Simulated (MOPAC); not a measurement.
A run for MOPAC: PM6 on CHN (SMILES C#N), a point of a bond scan (R = 2.006 Å).

```
PM6 1SCF PRECISE CHARGE=0 THREADS=1
CHN

C     -0.00000000 1    -0.00000000 1    -0.49688465 1
N      0.00000000 1     0.00000000 1     1.50889843 1
H     -0.00000000 1    -0.00000000 1    -1.56363187 1
```

The log:

```
*******************************************************************************
 **                                                                           **
 **                              MOPAC v23.2.5                                **
 **                                                                           **
 *******************************************************************************
 ** MOPAC's Digital Object Identifier: https://doi.org/10.5281/zenodo.6511958 **
 **                                                                           **
 ** Please cite the open-source release paper for use of this MOPAC version:  **
 ** J. E. Moussa and J. J. P. Stewart (2026)                                  **
 ** MOPAC: An open-source semiempirical molecular orbital program             **
 ** J. Open Source Softw., 11(119), 8025, https://doi.org/10.21105/joss.08025 **
 *******************************************************************************

                              PM6 CALCULATION RESULTS

 *******************************************************************************
 *  PM6        - The PM6 Hamiltonian to be used
 *
 *
 *
 *                 CHARGE ON SYSTEM = 0
 *
 *
 *
 *  PRECISE    - TIGHTER CRITERIA TO BE USED
 *  1SCF       - DO 1 SCF AND THEN STOP
 *  THREADS=1  - MULTI-THREADING NOT USED
 *  T=         - A TIME OF 172800.0 SECONDS REQUESTED
 *  DUMP=N     - RESTART FILE WRITTEN EVERY 7200.0 SECONDS REQUESTED
 *******************************************************************************
PM6 1SCF PRECISE CHARGE=0 THREADS=1
 CHN

   ATOM   CHEMICAL          X               Y               Z
  NUMBER   SYMBOL      (ANGSTROMS)     (ANGSTROMS)     (ANGSTROMS)

     1       C         -0.00000000  *  -0.00000000  *  -0.49688465  *
     2       N          0.00000000  *   0.00000000  *   1.50889843  *
     3       H         -0.00000000  *  -0.00000000  *  -1.56363187  *



          CARTESIAN COORDINATES

    NO.       ATOM           X           Y           Z

     1         C         -0.0000     -0.0000     -0.4969
     2         N          0.0000      0.0000      1.5089
     3         H         -0.0000     -0.0000     -1.5636

 General Reference for PM6:
 "Optimization of Parameters for Semiempirical Methods V: Modification of NDDO Approximations
 and Application to 70 Elements", J. J. P. Stewart, J. Mol. Mod., 13, 1173-1213 (2007)
 URL: https://link.springer.com/article/10.1007/s00894-007-0233-4

           Empirical Formula: C H N  =     3 atoms



      MOLECULAR POINT GROUP   :   C*v


      RHF CALCULATION, NO. OF DOUBLY OCCUPIED LEVELS = 5



 ALL CONVERGERS ARE NOW FORCED ON
 SHIFT=10, PULAY ON, CAMP-KING ON
 AND ITERATION COUNTER RESET



 -------------------------------------------------------------------------------
 PM6 1SCF PRECISE CHARGE=0 THREADS=1
 CHN



     1SCF WAS SPECIFIED, SO BFGS WAS NOT USED
     SCF FIELD WAS ACHIEVED


                              PM6 CALCULATION
                                                       MOPAC v23.2.5 Linux




          FINAL HEAT OF FORMATION =        334.10311 KCAL/MOL =    1397.88742 KJ/MOL


          COSMO AREA              =         70.85 SQUARE ANGSTROMS
          COSMO VOLUME            =         51.95 CUBIC ANGSTROMS

          IONIZATION POTENTIAL    =          8.858085 EV
          HOMO LUMO ENERGIES (EV) =         -8.858 -1.636
          NO. OF FILLED LEVELS    =          5
          MOLECULAR WEIGHT        =         27.0256         POINT GROUP:  C*v

          MOLECULAR DIMENSIONS (Angstroms)

            Atom       Atom       Distance
            H     3    N     2     3.07253
            H     3    N     2     0.00000
            C     1    N     2     0.00000


          SCF CALCULATIONS        =          1





   ATOM   CHEMICAL          X               Y               Z
  NUMBER   SYMBOL      (ANGSTROMS)     (ANGSTROMS)     (ANGSTROMS)

     1       C         -0.00000000  *  -0.00000000  *  -0.49688465  *
     2       N          0.00000000  *   0.00000000  *   1.50889843  *
     3       H         -0.00000000  *  -0.00000000  *  -1.56363187  *

                             CARTESIAN COORDINATES

   1    C       -0.000000000    -0.000000000    -0.496884650
   2    N        0.000000000     0.000000000     1.508898430
   3    H       -0.000000000    -0.000000000    -1.563631870


           Empirical Formula: C H N  =     3 atoms



      MOLECULAR POINT GROUP   :   C*v


                  EIGENVALUES
 -21.99968 -20.03190 -12.49175  -8.85808  -8.85808  -1.63585  -1.63585  -0.39815
   4.52684


              NET ATOMIC CHARGES AND DIPOLE CONTRIBUTIONS

  ATOM NO.   TYPE          CHARGE      No. of ELECS.   s-Pop       p-Pop
    1          C           0.215684        3.7843     1.56480     2.21952
    2          N          -0.323964        5.3240     1.99119     3.33277
    3          H           0.108280        0.8917     0.89172
 DIPOLE           X         Y         Z       TOTAL
 POINT-CHG.     0.000     0.000    -3.676     3.676
 HYBRID         0.000     0.000    -1.113     1.113
 SUM            0.000     0.000    -4.789     4.789


          ATOMIC ORBITAL ELECTRON POPULATIONS

     Atom    s        px        py        pz
    1  C   1.56480   0.56818   0.56818   1.08317
    2  N   1.99119   1.43182   1.43182   0.46912
    3  H   0.89172

 **********************
 *                    *
 * JOB ENDED NORMALLY *
 *                    *
 **********************




 == MOPAC DONE ==
```

The run finished.

Cost: very roughly 0.06 core-seconds.
